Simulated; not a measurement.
# CHAlO (singlet): correlated methods under varied settings at a displaced geometry (v1), part 2 of 2

Gaussian basis; the settings change from run to run.

### Step 8. BCCD(T)/cc-pVDZ

in.yaml

```yaml
crystal:
  periodic: [false, false, false]
  atoms:
    - {symbol: Al, position_ang: [-0.007584, -0.162488, 2.221100]}
    - {symbol: C, position_ang: [0.148736, -0.118902, 0.276420]}
    - {symbol: O, position_ang: [0.023110, -0.246429, -1.011788]}
    - {symbol: H, position_ang: [-0.164262, 0.527819, -1.485731]}
basis:
  gaussian: {orbitals: cc-pVDZ, fitting: {mean_field: def2-universal-jkfit}}
magnetization: {spin_polarized: false}
hamiltonian: {xc: {name: r2SCAN}}
correlation: {method: bccd_t, electrons: valence}
scf: {omitted_lower_state_checks: [cluster_reference]}
```

The run is started by

```bash
$ dft run in.yaml --threads 1 --pin off --events-out ev --progress --plain --max-ram 2393MiB
```

The program printed:

```text
Functional definition: r2SCAN
  name "r2SCAN"
  cite "Furness, Kaplan, Ning, Perdew & Sun, J. Phys. Chem. Lett. 11, 8208 (2020) doi:10.1021/acs.jpclett.0c02405"
  cite "Furness, Kaplan, Ning, Perdew & Sun, J. Phys. Chem. Lett. 11, 9248 (2020) doi:10.1021/acs.jpclett.0c03077"
  parent r2scan
  parameter k0 = 0.174
  parameter k1 = 0.065
  parameter a1 = 4.9479
  exchange = r2scan_x(k0 = k0, k1 = k1, a1 = a1)
  correlation = r2scan_c
these checks for a lower state are left out or cut short: cluster_reference
298 factors; integrals over basis functions are off by at most 1.8e-1 eV
mean field evaluation 1: about -9683.0343 eV, gradient 5.0e1 eV
mean field evaluation 2: about -9683.0375 eV, gradient 5.0e1 eV
mean field evaluation 4: about -9688.1055 eV, gradient 2.7e1 eV
mean field evaluation 8: about -9690.5061 eV, gradient 8.0e-2 eV
mean field evaluation 16: about -9690.5054 eV, gradient 2.0e-5 eV
mean field evaluation 32: about -9641.5530 eV, gradient 5.4e1 eV
mean field -9690.50536238 eV, -356.1195036071 hartree, gradient 4.5e-6 eV, S^2 0.000000; 4 other end points of the search recorded, 0 dependent functions left out; unrestricted orbitals would lower it
7 core orbitals not correlated: weight in the atoms' cores, before any rotation towards them, 1.000 or more for the frozen orbitals, at most 0.000 for the correlated occupied ones
reference -9661.99775457 eV, -355.0718683432 hartree; 7, 7 occupied and 37, 37 virtual orbitals, 298 factors
second order -10.05183571 eV of doubles, -0.37127472 eV of singles
cycle   1  -10.17019622 eV  change    2.4e-1 eV  update   1.2e-1
cycle   2  -10.54251806 eV  change   -3.7e-1 eV  update   5.8e-2
cycle   3  -10.70498576 eV  change   -1.6e-1 eV  update   2.2e-2
cycle   4  -10.71150166 eV  change   -6.5e-3 eV  update   8.0e-3
cycle   5  -10.71064512 eV  change    8.6e-4 eV  update   4.2e-3
cycle   6  -10.71198798 eV  change   -1.3e-3 eV  update   2.0e-3
cycle   7  -10.71180414 eV  change    1.8e-4 eV  update   1.3e-3
cycle   8  -10.71165045 eV  change    1.5e-4 eV  update   6.2e-4
cycle   9  -10.71206411 eV  change   -4.1e-4 eV  update   3.0e-4
cycle  10  -10.71206008 eV  change    4.0e-6 eV  update   1.5e-4
cycle  11  -10.71206505 eV  change   -5.0e-6 eV  update   1.0e-4
cycle  12  -10.71206568 eV  change   -6.4e-7 eV  update   7.2e-5
cycle  13  -10.71207390 eV  change   -8.2e-6 eV  update   5.5e-5
cycle  14  -10.71209372 eV  change   -2.0e-5 eV  update   4.2e-5
cycle  15  -10.71209117 eV  change    2.6e-6 eV  update   3.4e-5
cycle  16  -10.71207914 eV  change    1.2e-5 eV  update   2.6e-5
cycle  17  -10.71206805 eV  change    1.1e-5 eV  update   1.8e-5
cycle  18  -10.71207793 eV  change   -9.9e-6 eV  update   9.7e-6
cycle  19  -10.71208371 eV  change   -5.8e-6 eV  update   4.9e-6
perturbative correction -0.40581019 eV, -0.0149132493 hartree
Total energy: -9673.11564847 eV, -355.4804434081 hartree
Checks for a lower state left out: cluster_reference
```

Run time: 3.4 s. Hardware: 1 thread of Arm Neoverse V2, shared host.

From the report: correlation -11.1179 eV; largest double amplitude 0.09.

### Step 9. CCSD(T) on UHF/cc-pVDZ

in.yaml

```yaml
crystal:
  periodic: [false, false, false]
  atoms:
    - {symbol: Al, position_ang: [-0.007584, -0.162488, 2.221100]}
    - {symbol: C, position_ang: [0.148736, -0.118902, 0.276420]}
    - {symbol: O, position_ang: [0.023110, -0.246429, -1.011788]}
    - {symbol: H, position_ang: [-0.164262, 0.527819, -1.485731]}
basis:
  gaussian: {orbitals: cc-pVDZ}
magnetization: {spin_polarized: true, initial_magnetization: 0}
correlation: {method: ccsd_t, electrons: outside_noble_gas}
accuracy: high
scf: {lower_state_search: light}
```

The command is unchanged.

The program printed:

```text
Functional definition: HF
  name "HF"
  cite "Fock, Z. Phys. 61, 126 (1930) doi:10.1007/BF01340294"
  parent pbe
  exchange = exact_x
  correlation = 0
1043 factors; integrals over basis functions are off by at most 3.3e-9 eV
mean field evaluation 1: about -9661.3664 eV, gradient 1.4e1 eV
mean field evaluation 2: about -9661.3704 eV, gradient 1.4e1 eV
mean field evaluation 4: about -9662.5410 eV, gradient 2.1e0 eV
mean field evaluation 8: about -9662.5917 eV, gradient 4.9e-3 eV
mean field evaluation 16: about -9662.5916 eV, gradient 1.6e-2 eV
mean field evaluation 32: about -9662.5917 eV, gradient 9.9e-8 eV
mean field evaluation 64: about -9662.4287 eV, gradient 8.9e-1 eV
mean field evaluation 96: about -9662.5917 eV, gradient 3.5e-5 eV
mean field evaluation 128: about -9662.5360 eV, gradient 3.6e0 eV
mean field evaluation 160: about -9663.2277 eV, gradient 3.2e-1 eV
mean field evaluation 192: about -9663.2435 eV, gradient 6.1e-3 eV
mean field evaluation 224: about -9663.2436 eV, gradient 1.1e-3 eV
mean field evaluation 256: about -9662.5992 eV, gradient 6.3e-1 eV
mean field evaluation 288: about -9662.2398 eV, gradient 8.1e-1 eV
mean field evaluation 320: about -9661.9627 eV, gradient 8.8e-1 eV
mean field evaluation 352: about -9661.9924 eV, gradient 8.4e-2 eV
mean field evaluation 384: about -9660.6189 eV, gradient 6.8e0 eV
mean field evaluation 416: about -9661.9756 eV, gradient 9.1e-2 eV
mean field evaluation 448: about -9661.8593 eV, gradient 1.0e0 eV
mean field evaluation 480: about -9661.9795 eV, gradient 3.9e-2 eV
mean field evaluation 512: about -9660.6979 eV, gradient 3.5e-3 eV
mean field evaluation 544: about -9663.2051 eV, gradient 3.0e-4 eV
mean field evaluation 576: about -9661.4846 eV, gradient 1.4e-4 eV
mean field -9663.24361989 eV, -355.1176530491 hartree, gradient 2.8e-8 eV, S^2 0.985303; 20 other end points of the search recorded, 0 dependent functions left out
determinant -9663.24361989 eV, -355.1176530491 hartree, with singles and doubles -9672.94764148 eV, -355.4742692648 hartree
determinant -9663.20512676 eV, -355.1162384529 hartree, with singles and doubles -9672.84896881 eV, -355.4706431113 hartree
determinant -9662.01311608 eV, -355.0724328682 hartree, with singles and doubles -9671.25337160 eV, -355.4120059951 hartree
determinant -9661.97952991 eV, -355.0711985994 hartree, with singles and doubles -9671.86506498 eV, -355.4344853126 hartree
determinant -9661.48460357 eV, -355.0530103917 hartree, with singles and doubles -9671.14271676 eV, -355.4079395049 hartree
determinant -9660.69787721 eV, -355.0240987313 hartree, with singles and doubles -9671.02580618 eV, -355.4036431205 hartree
determinant -9663.24361989 eV, -355.1176530491 hartree, with singles and doubles -9672.96688856 eV, -355.4749765821 hartree
determinant -9663.20512676 eV, -355.1162384529 hartree, with singles and doubles -9672.86646466 eV, -355.4712860718 hartree
determinant -9662.60825486 eV, -355.0943038149 hartree, with singles and doubles -9672.76454516 eV, -355.4675405995 hartree
determinant -9662.59173170 eV, -355.0936966001 hartree, with singles and doubles -9672.79681598 eV, -355.4687265300 hartree
7 core orbitals not correlated: weight in the atoms' cores, before any rotation towards them, 1.000 or more for the frozen orbitals, at most 0.000 for the correlated occupied ones
reference -9663.24361989 eV, -355.1176530491 hartree; 7, 7 occupied and 37, 37 virtual orbitals, 1043 factors
second order -8.75119393 eV of doubles, -0.00000000 eV of singles
cycle   1  -9.72327151 eV  change   -2.8e-6 eV  update   4.4e-6
cycle   2  -9.72327425 eV  change   -2.7e-6 eV  update   3.8e-6
cycle   3  -9.72327692 eV  change   -2.7e-6 eV  update   2.9e-6
cycle   4  -9.72327439 eV  change    2.5e-6 eV  update   1.5e-6
cycle   5  -9.72327392 eV  change    4.7e-7 eV  update   1.1e-6
cycle   6  -9.72327476 eV  change   -8.4e-7 eV  update   1.0e-6
cycle   7  -9.72327485 eV  change   -9.1e-8 eV  update   7.9e-7
cycle   8  -9.72327462 eV  change    2.3e-7 eV  update   5.9e-7
cycle   9  -9.72327433 eV  change    2.9e-7 eV  update   3.8e-7
cycle  10  -9.72327424 eV  change    9.1e-8 eV  update   2.4e-7
cycle  11  -9.72327421 eV  change    2.6e-8 eV  update   1.5e-7
cycle  12  -9.72327420 eV  change    6.7e-9 eV  update   9.9e-8
cycle  13  -9.72327420 eV  change  -1.7e-10 eV  update   7.4e-8
cycle  14  -9.72327422 eV  change   -1.8e-8 eV  update   5.6e-8
cycle  15  -9.72327415 eV  change    7.0e-8 eV  update   1.1e-7
cycle  16  -9.72327417 eV  change   -2.2e-8 eV  update   5.1e-8
cycle  17  -9.72327417 eV  change   4.6e-11 eV  update   3.5e-8
cycle  18  -9.72327417 eV  change   -2.2e-9 eV  update   2.9e-8
cycle  19  -9.72327417 eV  change    9.2e-9 eV  update   2.4e-8
cycle  20  -9.72327416 eV  change    9.7e-9 eV  update   1.9e-8
cycle  21  -9.72327415 eV  change    2.7e-9 eV  update   1.5e-8
cycle  22  -9.72327415 eV  change  -7.1e-10 eV  update   1.1e-8
cycle  23  -9.72327416 eV  change   -6.5e-9 eV  update   8.2e-9
cycle  24  -9.72327416 eV  change   -4.0e-9 eV  update   5.0e-9
cycle  25  -9.72327417 eV  change   -2.6e-9 eV  update   2.5e-9
cycle  26  -9.72327417 eV  change  -6.7e-10 eV  update   1.1e-9
perturbative correction -0.33234448 eV, -0.0122134342 hartree
WARN: the results are in doubt because among natural orbitals full CI differs from the method by +0.384 eV
Total energy: -9673.29923853 eV, -355.4871902183 hartree
In doubt: among natural orbitals full CI differs from the method by +0.384 eV
```

Run time: 25 s. Hardware: 1 thread of Arm Neoverse V2, shared host.

From the report: ⟨S²⟩ of the determinant 0.985 (pure singlet: 0.00); correlation -10.0556 eV; T1 0.047; largest double amplitude 0.07. The determinant is far from a pure spin state, so its energy mixes those of several spin states (harmless only where they are near-degenerate, as at dissociation). The program marks this result as in doubt; its last lines say why.

### Step 10. MP2 on RHF/STO-3G

in.yaml: that of step 9 with these lines changed.

```diff
@@ -8,6 +8,5 @@
 basis:
-  gaussian: {orbitals: cc-pVDZ}
-magnetization: {spin_polarized: true, initial_magnetization: 0}
-correlation: {method: ccsd_t, electrons: outside_noble_gas}
-accuracy: high
+  gaussian: {orbitals: STO-3G}
+magnetization: {spin_polarized: false}
+correlation: {method: mp2, electrons: all}
 scf: {lower_state_search: light}
```

Same command.

The program printed:

```text
Functional definition: HF
  name "HF"
  cite "Fock, Z. Phys. 61, 126 (1930) doi:10.1007/BF01340294"
  parent pbe
  exchange = exact_x
  correlation = 0
246 factors; integrals over basis functions are off by at most 5.1e-5 eV
mean field evaluation 1: about -9539.6452 eV, gradient 1.4e1 eV
mean field evaluation 2: about -9539.7339 eV, gradient 1.4e1 eV
mean field evaluation 4: about -9540.7390 eV, gradient 1.5e0 eV
mean field evaluation 8: about -9540.7615 eV, gradient 3.8e-2 eV
mean field evaluation 16: about -9540.0139 eV, gradient 3.0e0 eV
mean field -9540.76154411 eV, -350.6165197857 hartree, gradient 2.3e-6 eV, S^2 0.000000; 4 other end points of the search recorded, 0 dependent functions left out; unrestricted orbitals would lower it
mean field evaluation 32: about -9541.5506 eV, gradient 5.0e-2 eV
reference -9540.76154411 eV, -350.6165197857 hartree; 14, 14 occupied and 6, 6 virtual orbitals, 246 factors
second order -2.95138126 eV of doubles, -0.00000000 eV of singles
Total energy: -9543.71292537 eV, -350.7249810464 hartree
```

Run time: 0.09 s. Hardware: 1 thread of Arm Neoverse V2, shared host.

### Step 11. All runs side by side

 † marks a result that the program doubts.

| level | correlated | functions | energy (eV) | time |
| --- | --- | --- | --- | --- |
| CCSD on RHF/cc-pVDZ | valence | 51 | -9672.7999 | 0.87 s |
| HF/cc-pVDZ (beside a point charge) |  | 51 | -9663.2567 | 2 s |
| BCCD on RHF/cc-pVDZ | outside noble gas | 51 | -9672.7627 | 1.2 s |
| CCSD(T) on RHF/cc-pVDZ | outside noble gas | 51 | -9673.1654 | 6 s |
| CCSD/6-31++G** (on PBE0 orbitals) | outside noble gas | 67 | -9672.1316 | 17 s |
| NEVPT4(SD)(2,2)/STO-3G (beside a point charge) | valence | 20 | -9544.3092 | 0.42 s |
| BCCD(T)/cc-pVDZ (on r2SCAN orbitals) | valence | 51 | -9673.1156 | 3.4 s |
| CCSD(T) on UHF/cc-pVDZ † | outside noble gas | 51 | -9673.2992 | 25 s |
| MP2 on RHF/STO-3G | all | 20 | -9543.7129 | 0.09 s |

### Step 12. Results

The summary covers parts 1 to 2.

```
quantity                           value
    runs                               9
quickest       MP2 on RHF/STO-3G, 0.09 s
 slowest  CCSD(T) on UHF/cc-pVDZ †, 25 s
```

In words: Total energies in different bases, with other cores or another treatment of relativity can't be set against each other. CCSD(T) on UHF/cc-pVDZ † took 273 times as long as MP2 on RHF/STO-3G; the jobs differ in more than the method.
